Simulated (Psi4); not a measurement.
**C4H4 (SMILES C#CC=C) at B3LYP/6-31G(d) (Cartesian functions)**

What is the energy change on altering one bond length of C4H4 at B3LYP/6-31G* (Cartesian functions)? 

Program for the calculation: Psi4 1.11.

**The experiment to reproduce.**

From NIST CCCBDB, for the gas: dipole moment 0.22 D.

The runs below are set against these values where they give the same quantity.

## Step 1: The molecule

The species is C4H4 (8 atoms), meant as a singlet with charge 0. SMILES: `C#CC=C`. The coordinates come from a PBE0-D4/def2-TZVP relaxation.

Bond lengths: C1–C2 1.203 Å, C2–C3 1.418 Å, C3–C4 1.332 Å, C1–H5 1.064 Å, C3–H6 1.087 Å, C4–H7 1.083 Å, C4–H8 1.083 Å. Angles: C1–C2–C3 178.4°, C2–C3–C4 124.2°, C2–C1–H5 179.5°, C2–C3–H6 116.0°, C4–C3–H6 119.8°, C3–C4–H7 120.7°, C3–C4–H8 121.4°, H7–C4–H8 117.8°.

## Step 2: A single-point energy at B3LYP/6-31G(d) (Cartesian functions)

c4h4.xyz

```xyz
8
C4H4
C     -1.091410     1.580200    -0.894340
C     -0.344360     0.836000    -0.315100
C      0.557310    -0.009980     0.378930
C      0.447630    -1.336260     0.433930
H     -1.757270     2.231190    -1.409380
H      1.379720     0.485740     0.888310
H      1.169620    -1.929270     0.981270
H     -0.361240    -1.857610    -0.063610
```

c4h4.py

```python
import psi4

psi4.set_memory('2200 MB')
psi4.set_num_threads(1)
psi4.set_output_file('c4h4.out', False)

with open('c4h4.xyz') as f:
    atoms = ''.join(f.readlines()[2:])
m = psi4.geometry('0 1\n' + atoms + 'symmetry c1\nno_reorient\nno_com')

psi4.set_options({
    'reference': 'rks',
    'puream': False,
    'e_convergence': 1e-09,
    'd_convergence': 1e-08,
    'scf_type': 'pk',
    'dft_radial_points': 99,
    'dft_spherical_points': 590,
})

result, w = psi4.energy("b3lyp/6-31G*", molecule=m, return_wfn=True)
psi4.oeprop(w, "QUADRUPOLE", "MAYER_INDICES", "LOWDIN_CHARGES")
print(f'b3lyp/6-31G* energy: {result:.10f} Eh')
for k, v in sorted(psi4.core.scalar_variables().items()):
    print(f'{k:45s} {v:18.10f}')
```

The run is started by

```
$ python c4h4.py
```

c4h4.out:

```text
[...]
  Running in c1 symmetry.
[...]
  Nuclear repulsion =   90.450175795155275
[...]
  Multiplicity = 1
[...]
  Nalpha       = 14
  Nbeta        = 14
[...]
    Number of basis functions: 68
[...]
   @RKS iter   1:  -154.49175165543818   -4.36213e-01   9.52600e-03 DIIS/ADIIS
[...]
   @RKS iter  11:  -154.73351423672554   -2.27374e-12   4.96706e-09 DIIS
[...]
    Orbital Energies [Eh]
    ---------------------
    Doubly Occupied:
       1A    -10.211685     2A    -10.195784     3A    -10.188275
       4A    -10.183375     5A     -0.803976     6A     -0.729541
       7A     -0.618448     8A     -0.528983     9A     -0.491367
      10A     -0.446726    11A     -0.382498    12A     -0.333907
      13A     -0.272785    14A     -0.241904
[...]
  @RKS Final Energy:  -154.73351423672554
   => Energetics <=
    Nuclear Repulsion Energy =             90.4501757951552747
    One-Electron Energy =                -385.6581950413226423
    Two-Electron Energy =                 159.1664505110128971
    DFT Exchange-Correlation Energy =     -18.6919455015710305
    Empirical Dispersion Energy =           0.0000000000000000
    VV10 Nonlocal Energy =                  0.0000000000000000
    Total Energy =                       -154.7335142367255401
[...]
 Multipole Moments:
 ------------------------------------------------------------------------------------
     Multipole            Electronic (a.u.)      Nuclear  (a.u.)        Total (a.u.)
 ------------------------------------------------------------------------------------
 L = 1.  Multiply by 2.5417464519 to convert [e a0] to [Debye]
 Dipole X            :          4.1343330           -4.0707535            0.0635794
 Dipole Y            :        -10.2075462           10.1096757           -0.0978705
 Dipole Z            :          3.7998065           -3.7471190            0.0526874
 Magnitude           :                                                    0.1280505
 L = 2.  Multiply by 1.3450342976 to convert [e a0^2] to [Debye ang]
 Quadrupole XX       :        -78.3668274           62.1882739          -16.1785535
 Quadrupole XY       :         72.0306798          -73.3266245           -1.2959447
[...]
```

On the terminal:

```text
b3lyp/6-31G* energy: -154.7335142367 Eh
CURRENT ENERGY                                   -154.7335142367
CURRENT REFERENCE ENERGY                         -154.7335142367
DD SOLVATION ENERGY                                 0.0000000000
DFT FUNCTIONAL TOTAL ENERGY                      -154.7335142367
DFT TOTAL ENERGY                                 -154.7335142367
DFT VV10 ENERGY                                     0.0000000000
DFT XC ENERGY                                     -18.6919455016
GRID ELECTRONS ALPHA                               13.9999999716
GRID ELECTRONS BETA                                13.9999999716
GRID ELECTRONS TOTAL                               27.9999999431
NUCLEAR REPULSION ENERGY                           90.4501757952
ONE-ELECTRON ENERGY                              -385.6581950413
PCM POLARIZATION ENERGY                             0.0000000000
PE ENERGY                                           0.0000000000
SCF ITERATION ENERGY                             -154.7335142367
SCF ITERATIONS                                     11.0000000000
SCF TOTAL ENERGY                                 -154.7335142367
TWO-ELECTRON ENERGY                               159.1664505110
XC GRID RADIAL POINTS                              99.0000000000
XC GRID SPHERICAL POINTS                          590.0000000000
XC GRID TOTAL POINTS                           440008.0000000000
```

Wall time 22 s (1 thread of Intel Xeon at 2.50GHz (Skylake/Cascade Lake), shared host); peak memory 1 GiB.

## Step 3: The distorted shape: energy and gradient at B3LYP/6-31G(d) (Cartesian functions)

c4h4.inp

```
memory 2200 MB

molecule {
  0 1
  C     -0.991517     1.482537    -0.817073
  C     -0.244467     0.738337    -0.237833
  C      0.657203    -0.107643     0.456197
  C      0.547523    -1.433923     0.511197
  H     -1.757270     2.231190    -1.409380
  H      1.479613     0.388077     0.965577
  H      1.269513    -2.026933     1.058537
  H     -0.261347    -1.955273     0.013657
  symmetry c1
  no_reorient
  no_com
}

set basis 6-31G*
set reference rks
set puream false
set e_convergence 1e-09
set d_convergence 1e-08
set scf_type pk
set dft_radial_points 99
set dft_spherical_points 590

result, w = gradient("b3lyp", return_wfn=True)
oeprop(w, "MULLIKEN_CHARGES", "QUADRUPOLE", "LOWDIN_CHARGES")
```

The run is started by

```
$ psi4 -i c4h4.inp -o c4h4.out -n 1
```

c4h4.out:

```text
[...]
  Running in c1 symmetry.
[...]
  Nuclear repulsion =   89.899816965977237
[...]
  Multiplicity = 1
[...]
  Nalpha       = 14
  Nbeta        = 14
[...]
    Number of basis functions: 68
[...]
   @RKS iter   1:  -154.46390657473165   -4.50524e-01   9.74252e-03 ADIIS/DIIS
[...]
   @RKS iter  11:  -154.71954393893009   -3.41061e-12   4.54716e-09 DIIS
[...]
    Orbital Energies [Eh]
    ---------------------
    Doubly Occupied:
       1A    -10.211098     2A    -10.196181     3A    -10.194903
       4A    -10.187286     5A     -0.803085     6A     -0.726961
       7A     -0.614819     8A     -0.511351     9A     -0.475184
      10A     -0.444586    11A     -0.381545    12A     -0.333168
      13A     -0.271976    14A     -0.241041
[...]
  @RKS Final Energy:  -154.71954393893009
   => Energetics <=
    Nuclear Repulsion Energy =             89.8998169659772373
    One-Electron Energy =                -384.6312213699716267
    Two-Electron Energy =                 158.6615682189178926
    DFT Exchange-Correlation Energy =     -18.6497077538536082
    Empirical Dispersion Energy =           0.0000000000000000
    VV10 Nonlocal Energy =                  0.0000000000000000
    Total Energy =                       -154.7195439389300873
[...]
  -Total Gradient:
     Atom            X                  Y                   Z
    ------   -----------------  -----------------  -----------------
       1        0.061146390206    -0.060525246946     0.047369025063
       2       -0.006639793928     0.006596094746    -0.005153118836
       3       -0.002432410130    -0.006595713618    -0.001004386764
       4        0.000244744465     0.008086037829    -0.000624559619
       5       -0.050621986646     0.049711962489    -0.039176339722
       6       -0.001732869905    -0.000604273285    -0.001110627487
       7       -0.000943968496     0.001741966406    -0.000815749909
       8        0.000979670858     0.001589322505     0.000515591281
[...]
 Multipole Moments:
 ------------------------------------------------------------------------------------
     Multipole            Electronic (a.u.)      Nuclear  (a.u.)        Total (a.u.)
 ------------------------------------------------------------------------------------
 L = 1.  Multiply by 2.5417464519 to convert [e a0] to [Debye]
 Dipole X            :         -0.9997410            1.0260476            0.0263066
 Dipole Y            :         -5.1854573            5.1266550           -0.0588022
 Dipole Z            :         -0.1716427            0.1952446            0.0236019
 Magnitude           :                                                    0.0686061
 L = 2.  Multiply by 1.3450342976 to convert [e a0^2] to [Debye ang]
 Quadrupole XX       :        -78.8917712           62.8672456          -16.0245256
 Quadrupole XY       :         71.4084888          -73.0163674           -1.6078786
[...]
  Mulliken Charges: (a.u.)
   Center  Symbol    Alpha    Beta     Spin     Total
       1     C     3.24032  3.24032  0.00000 -0.48065
       2     C     2.86061  2.86061  0.00000  0.27878
       3     C     3.09759  3.09759  0.00000 -0.19518
       4     C     3.15179  3.15179  0.00000 -0.30357
       5     H     0.38453  0.38453  0.00000  0.23095
       6     H     0.41958  0.41958  0.00000  0.16084
       7     H     0.42449  0.42449  0.00000  0.15102
       8     H     0.42109  0.42109  0.00000  0.15781
   Total alpha = 14.00000, Total beta = 14.00000, Total charge = -0.00000
[...]
```

Run time: 29 s. Hardware: 1 thread of Intel Xeon at 2.50GHz (Skylake/Cascade Lake), shared host; peak memory 1 GiB.

## Step 4: Outcome

At B3LYP/6-31G* (Cartesian functions):

| quantity | value |
| --- | --- |
| first shape: total energy | -154.73351 Eh |
| first shape: dipole moment | 0.33 D |
| first shape: HOMO energy | -6.58 eV |
| first shape: LUMO energy | -0.65 eV |
| first shape: HOMO–LUMO gap | 5.93 eV |
| distorted shape: total energy | -154.71954 Eh |
| distorted shape: dipole moment | 0.17 D |
| distorted shape: HOMO energy | -6.56 eV |
| distorted shape: LUMO energy | -0.61 eV |
| distorted shape: HOMO–LUMO gap | 5.94 eV |
| distorted shape: largest force on an atom | 5.050 eV/Å |
| energy change with the C1–H5 bond stretched from 1.064 to 1.224 Å | 0.380 eV |

**Reading.** With the C1–H5 bond stretched from 1.064 to 1.224 Å the energy rises by 0.38 eV (8.8 kcal/mol). The first shape isn't relaxed at this level, so the change isn't measured from a minimum. Experiment gives 0.22 D for the dipole moment (NIST CCCBDB), so the computed value is 0.11 D (48 %) too high.
